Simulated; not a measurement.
# SiH4 (singlet): correlated methods under varied settings at scale of all distances = 1.475

What do other methods and options give for SiH4 (singlet) at this geometry, and how long do they take?

Computed with an electronic-structure code, Gaussian basis. Level: the settings change from run to run.

13 further runs of the same task are left out: 2 for a known fault of the program, 8 that didn't finish, 3 set aside as unsound or not needed.

## Step 1: What is computed

The geometry derives from a PBE0/def2-TZVP stationary point (not a proven minimum). All distances are scaled together.

5 atoms, charge 0, spin multiplicity 1.

Atoms are counted from 1 here; the program's logs count them from 0.

No contacts short enough for the rule that draws bonds.

Geometry (Å):

```xyz
5
charge 0, multiplicity 1
Si    0.00000    0.00000    0.00000
H     1.26238    1.26665    1.26382
H    -1.26784   -1.26028    1.26473
H    -1.26073    1.26191   -1.27019
H     1.26619   -1.26829   -1.25836
```

## Step 2: BCCD(T) on UHF/6-31G

Input file in.yaml:

```yaml
crystal:
  periodic: [false, false, false]
  atoms:
    - {symbol: Si, position_ang: [0.000000, 0.000000, 0.000000]}
    - {symbol: H, position_ang: [1.262379, 1.266649, 1.263825]}
    - {symbol: H, position_ang: [-1.267838, -1.260276, 1.264732]}
    - {symbol: H, position_ang: [-1.260727, 1.261914, -1.270195]}
    - {symbol: H, position_ang: [1.266186, -1.268287, -1.258362]}
basis:
  gaussian: {orbitals: 6-31G}
magnetization: {spin_polarized: true, initial_magnetization: 0}
correlation: {method: bccd_t, electrons: outside_noble_gas}
scf: {lower_state_search: full}
```

Command:

```console
$ dft run in.yaml --threads 1 --pin off --events-out ev --progress --plain --max-ram 2393MiB
```

Log, cut to the lines that bear on the results:

```text
Functional definition: HF
  name "HF"
  cite "Fock, Z. Phys. 61, 126 (1930) doi:10.1007/BF01340294"
  parent pbe
[...]
268 factors; integrals over basis functions are off by at most 1.6e-4 eV
[...]
mean field -7915.84795235 eV, -290.9020466943 hartree, gradient 2.0e-6 eV, S^2 1.281778; 23 other end points of the search recorded, 0 dependent functions left out
determinant -7915.84795235 eV, -290.9020466943 hartree, with singles and doubles -7919.40333555 eV, -291.0327046169 hartree
determinant -7915.84604511 eV, -290.9019766046 hartree, with singles and doubles -7919.41487882 eV, -291.0331288245 hartree
determinant -7915.75033378 eV, -290.8984592781 hartree, with singles and doubles -7919.40456075 eV, -291.0327496425 hartree
determinant -7913.36381027 eV, -290.8107561566 hartree, with singles and doubles -7916.01864429 eV, -290.9083195074 hartree
determinant -7913.06687858 eV, -290.7998441185 hartree, with singles and doubles -7915.20786374 eV, -290.8785238719 hartree
determinant -7913.06622766 eV, -290.7998201977 hartree, with singles and doubles -7915.02972923 eV, -290.8719775494 hartree
determinant -7912.94632865 eV, -290.7954139902 hartree, with singles and doubles -7915.30016143 eV, -290.8819157493 hartree
determinant -7915.84795235 eV, -290.9020466943 hartree, with singles and doubles -7919.44885069 eV, -291.0343772676 hartree
determinant -7915.84604511 eV, -290.9019766046 hartree, with singles and doubles -7919.46627065 eV, -291.0350174395 hartree
determinant -7915.75033378 eV, -290.8984592781 hartree, with singles and doubles -7919.46877727 eV, -291.0351095560 hartree
5 core orbitals not correlated: weight in the atoms' cores, before any rotation towards them, 1.000 or more for the frozen orbitals, at most 0.000 for the correlated occupied ones
reference -7915.75033381 eV, -290.8984592791 hartree; 4, 4 occupied and 12, 12 virtual orbitals, 268 factors
second order -1.69845859 eV of doubles, -0.00000000 eV of singles
cycle   1  -4.04409340 eV  change   -3.3e-1 eV  update   9.2e-2
[...]
cycle  18  -3.76518016 eV  change   -9.6e-6 eV  update   5.4e-6
perturbative correction -0.17484459 eV, -0.0064254203 hartree
WARN: the results are in doubt because among natural orbitals full CI differs from the method by -0.088 eV
Total energy: -7919.69035856 eV, -291.0432525183 hartree
In doubt: among natural orbitals full CI differs from the method by -0.088 eV
```

Run time: 1.1 s. Hardware: 1 thread of Intel Xeon 6975P-C, shared host.

From the report: ⟨S²⟩ of the determinant 0.991 (pure singlet: 0.00); correlation -3.9400 eV; largest double amplitude 0.13. The determinant is far from a pure spin state, so its energy mixes those of several spin states (harmless only where they are near-degenerate, as at dissociation). Mind the lines of doubt at the end of the log.

## Step 3: CCSDT(Q) on UHF/6-31G

Edit in.yaml of step 2 so:

```diff
@@ -11,3 +11,4 @@
 magnetization: {spin_polarized: true, initial_magnetization: 0}
-correlation: {method: bccd_t, electrons: outside_noble_gas}
-scf: {lower_state_search: full}
+correlation: {method: ccsdt_q, electrons: outside_noble_gas}
+scf: {lower_state_search: off}
+output: {forces: true}
```

Launched as before.

Log, cut to the lines that bear on the results:

```text
Functional definition: HF
  name "HF"
  cite "Fock, Z. Phys. 61, 126 (1930) doi:10.1007/BF01340294"
  parent pbe
[...]
461 factors; integrals over basis functions are off by at most 7.4e-8 eV
[...]
mean field -7915.84809839 eV, -290.9020520614 hartree, gradient 1.5e-6 eV, S^2 1.281770; 3 other end points of the search recorded, 0 dependent functions left out
5 core orbitals not correlated: weight in the atoms' cores, before any rotation towards them, 1.000 or more for the frozen orbitals, at most 0.000 for the correlated occupied ones
reference -7915.84809839 eV, -290.9020520614 hartree; 4, 4 occupied and 12, 12 virtual orbitals, 461 factors
second order -1.39633606 eV of doubles, -0.00000000 eV of singles
cycle   1  -1.90480733 eV  change   -5.1e-1 eV  update   1.1e-1
[...]
cycle  21  -3.91322878 eV  change    1.6e-7 eV  update   5.9e-7
perturbative correction -0.01805486 eV, -0.0006635038 hartree
[...]
WARN: the results are in doubt because the forces break the atoms' symmetry
Total energy: -7919.77938204 eV, -291.0465240705 hartree
Atom 0 at     0.000000     0.000000     0.000000 Å, force     0.008726     0.008674    -0.008705 eV/Å
Atom 1 at     1.262379     1.266649     1.263825 Å, force    -1.389374    -1.394064    -1.388908 eV/Å
Atom 2 at    -1.267838    -1.260276     1.264732 Å, force     1.388711     1.380428    -1.385309 eV/Å
Atom 3 at    -1.260727     1.261914    -1.270195 Å, force     1.385499    -1.388857     1.397968 eV/Å
Atom 4 at     1.266186    -1.268287    -1.258362 Å, force    -1.393561     1.393819     1.384954 eV/Å
Dipole moment:     0.000002     0.000002    -0.000002 e Å
In doubt: the forces break the atoms' symmetry
Checks for a lower state left out: starts, cluster_reference, orbital_swaps, neighbouring_geometries, increment
```

Run time: 6 s. Hardware: 1 thread of Intel Xeon 6975P-C, shared host.

From the report: ⟨S²⟩ of the determinant 1.282 (pure singlet: 0.00); correlation -3.9313 eV; T1 0.177; largest double amplitude 0.25. The determinant is far from a pure spin state, so its energy mixes those of several spin states (harmless only where they are near-degenerate, as at dissociation). Mind the lines of doubt at the end of the log.

## Step 4: CCSDT on UHF/def2-SVP

Edit in.yaml of step 3 so:

```diff
@@ -9,5 +9,5 @@
 basis:
-  gaussian: {orbitals: 6-31G}
+  gaussian: {orbitals: def2-SVP}
 magnetization: {spin_polarized: true, initial_magnetization: 0}
-correlation: {method: ccsdt_q, electrons: outside_noble_gas}
+correlation: {method: ccsdt, electrons: valence, diis_vectors: 1}
 scf: {lower_state_search: off}
```

The command is unchanged.

Log, cut to the lines that bear on the results:

```text
Functional definition: HF
  name "HF"
  cite "Fock, Z. Phys. 61, 126 (1930) doi:10.1007/BF01340294"
  parent pbe
[...]
622 factors; integrals over basis functions are off by at most 1.7e-7 eV
[...]
mean field -7914.38393089 eV, -290.8482448979 hartree, gradient 1.6e-6 eV, S^2 1.088436; 1 other end points of the search recorded, 0 dependent functions left out
5 core orbitals not correlated: weight in the atoms' cores, before any rotation towards them, 1.000 or more for the frozen orbitals, at most 0.000 for the correlated occupied ones
reference -7914.38393089 eV, -290.8482448979 hartree; 4, 4 occupied and 29, 29 virtual orbitals, 622 factors
second order -2.49551011 eV of doubles, -0.00000000 eV of singles
cycle   1  -3.12150274 eV  change   -6.3e-1 eV  update   1.2e-1
[...]
cycle  42  -4.99333951 eV  change    8.7e-8 eV  update   9.7e-8
[...]
WARN: the results are in doubt because the forces break the atoms' symmetry
Total energy: -7919.37727040 eV, -291.0317467405 hartree
Atom 0 at     0.000000     0.000000     0.000000 Å, force    -0.003199    -0.003179     0.003190 eV/Å
Atom 1 at     1.262379     1.266649     1.263825 Å, force    -1.640424    -1.645960    -1.639556 eV/Å
Atom 2 at    -1.267838    -1.260276     1.264732 Å, force     1.653458     1.643596    -1.649407 eV/Å
Atom 3 at    -1.260727     1.261914    -1.270195 Å, force     1.635531    -1.639812     1.650568 eV/Å
Atom 4 at     1.266186    -1.268287    -1.258362 Å, force    -1.645367     1.645355     1.635205 eV/Å
Dipole moment:     0.001779     0.001769    -0.001775 e Å
In doubt: the forces break the atoms' symmetry
Checks for a lower state left out: starts, cluster_reference, orbital_swaps, neighbouring_geometries, increment
```

It took 25 s on 1 thread of Intel Xeon 6975P-C, shared host; peak memory 0.44 GiB.

From the report: ⟨S²⟩ of the determinant 1.088 (pure singlet: 0.00); correlation -4.9933 eV; T1 0.160; largest double amplitude 0.19. The determinant is far from a pure spin state, so its energy mixes those of several spin states (harmless only where they are near-degenerate, as at dissociation). Mind the lines of doubt at the end of the log.

## Step 5: The runs in one table

Where basis and cores are those of an earlier FCI/6-31G run (-7919.7823 eV), and the state is the same kind, the miss against it is given. † marks a result that the program doubts.

| level | correlated | functions | energy (eV) | from FCI (meV) | time |
| --- | --- | --- | --- | --- | --- |
| BCCD(T) on UHF/6-31G † | outside noble gas | 21 | -7919.6904 | 91.9 | 1.1 s |
| CCSDT(Q) on UHF/6-31G † | outside noble gas | 21 | -7919.7794 | 2.9 | 6 s |
| CCSDT on UHF/def2-SVP † | valence | 38 | -7919.3773 |  | 25 s |

## Step 6: Results

```
quantity                          value
    runs                              3
quickest  BCCD(T) on UHF/6-31G †, 1.1 s
 slowest  CCSDT on UHF/def2-SVP †, 25 s
```

What this shows: Total energies in different bases, with other cores or another treatment of relativity can't be set against each other. CCSDT on UHF/def2-SVP † took 21 times as long as BCCD(T) on UHF/6-31G †; the jobs differ in more than the method. Among the correlated runs with a miss given, it spans +3 to +92 meV.
